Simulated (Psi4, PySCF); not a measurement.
A ladder of methods for C2N2 (bisisocyanide)

C2N2: 4 atoms, total charge 0, spin state singlet. As SMILES, `[C-]#[N+][N+]#[C-]`. The coordinates come from a PBE0-D4/def2-TZVP relaxation.

Quantity: the atomisation enthalpy at 298 K, in kJ/mol. The values are calculated. The thermal term (zero-point and 298 K enthalpy, harmonic and unscaled) is that of r2SCAN-3c/def2-mTZVPP; the spin-orbit lowering of the free atoms at 298 K, 0.0 kJ/mol by their spectra, is taken off.

**The experiment to reproduce.** Active Thermochemical Tables gives the atomisation enthalpy at 298 K of the gas as 1766 kJ/mol.

```csv
level,kind,program,value (kJ/mol),computed − measured,CPU time (all runs)
SVWN5/cc-pVTZ,LDA,PySCF,2197,+431,14 s
PBE/cc-pVTZ,GGA,PySCF,1931,+165,19 s
M06-L/cc-pVTZ,meta-GGA,PySCF,1812,+46,56 s
TPSS/cc-pVTZ,meta-GGA,PySCF,1793,+27,42 s
PBE0/cc-pVTZ,global hybrid,PySCF,1798,+32,19 s
wB97X/cc-pVTZ,range-separated hybrid,PySCF,1766,0,34 s
B2PLYP/cc-pVTZ,double hybrid,PySCF,1767,+1,19 s
SCS-MP2/cc-pVTZ,perturbation theory,PySCF,1747,-19,7.5 s
CCSD(T)/cc-pVTZ,coupled cluster or CI,PySCF,1669,-97,88 s
```

Nearest: wB97X/cc-pVTZ (0 kJ/mol); farthest: SVWN5/cc-pVTZ (+431 kJ/mol). Computed less measured by kind, in kJ/mol (of the ab initio rows, those in cc-pVTZ): LDA +431; GGA +165; meta-GGA +27 to +46; global hybrid +32; range-separated hybrid +0; double hybrid +1; perturbation theory -19; coupled cluster or CI -97. Wave-function methods converge slowly with the basis and bind too weakly in sets of this size; that is part of their error here. CPU times are rough (shared hosts, several kinds of processor and program).

Hardware used for the timed runs behind this: one thread of Arm Neoverse V1 or Arm Neoverse V2. The machines were shared with other jobs.
